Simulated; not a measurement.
Nb (bcc (W type)): measured values beside static-lattice DFT from the program (plane waves, PAW), each functional on its own relaxed cell.

Basis and source of the measured values:
- a, V: static lattice; 0 K; static lattice: zero-point anharmonic expansion removed; as given in Daniel Mejia-Rodriguez, S. B. Trickey, Physical review. B. (2018), arXiv:1807.09216
- B₀: static lattice; 0 K; 0 K value with the zero-point phonon effect removed; as given in Daniel Mejia-Rodriguez, S. B. Trickey, Physical review. B. (2018), arXiv:1807.09216
- C11, C12, C44: 0 K or low temperature; 4 K; as given in Rui Wang, Xiaoxiao Ma, Linfeng Zhang et al., Physical Review Materials (2022), arXiv:2209.12322

```
quantity     measured         LDA    PBE  PBE+D3(BJ)  PBEsol  r²SCAN  r²SCAN+D4
-----------  --------  ----------  -----  ----------  ------  ------  ---------
a (Å)           3.294  (withheld)  3.309       3.267   3.270   3.302      3.297
V (Å³/atom)     17.87  (withheld)  18.11       17.43   17.48   18.00      17.91
B₀ (GPa)          173  (withheld)    168         179     181     172        174
C11 (GPa)         253  (withheld)    245         263     265     252        255
C12 (GPa)         133  (withheld)    133         140     142     137        138
C44 (GPa)        30.8  (withheld)   16.3        18.0    15.7    11.9       12.1
```

### Question
What belongs in the gaps?

### Answer

- a (Å), LDA: 3.248
- V (Å³/atom), LDA: 17.13
- B₀ (GPa), LDA: 187
- C11 (GPa), LDA: 276
- C12 (GPa), LDA: 148
- C44 (GPa), LDA: 10.7

Errors where the measurement is reduced to the static lattice: a: LDA -1.4 %, PBE 0.5 %, PBE+D3(BJ) -0.8 %, PBEsol -0.7 %, r²SCAN 0.2 %, r²SCAN+D4 0.1 %; V: LDA -4.2 %, PBE 1.4 %, PBE+D3(BJ) -2.5 %, PBEsol -2.2 %, r²SCAN 0.7 %, r²SCAN+D4 0.2 %; B₀: LDA 8.2 %, PBE -3.0 %, PBE+D3(BJ) 3.2 %, PBEsol 4.4 %, r²SCAN -0.6 %, r²SCAN+D4 0.4 %.

Where the basis is not the static lattice, differences also hold thermal and zero-point effects, which the calculations leave out.

All cells were relaxed under the symmetry of their starts (and spin orders); stability against distortions was not tested throughout. Rows with no word on spin ran without spin polarisation. Scalar-relativistic: spin–orbit coupling is off unless named, which matters more the heavier the elements.

Potentials: the later of the program's two PAW sets.

The program is a plane-wave DFT code.
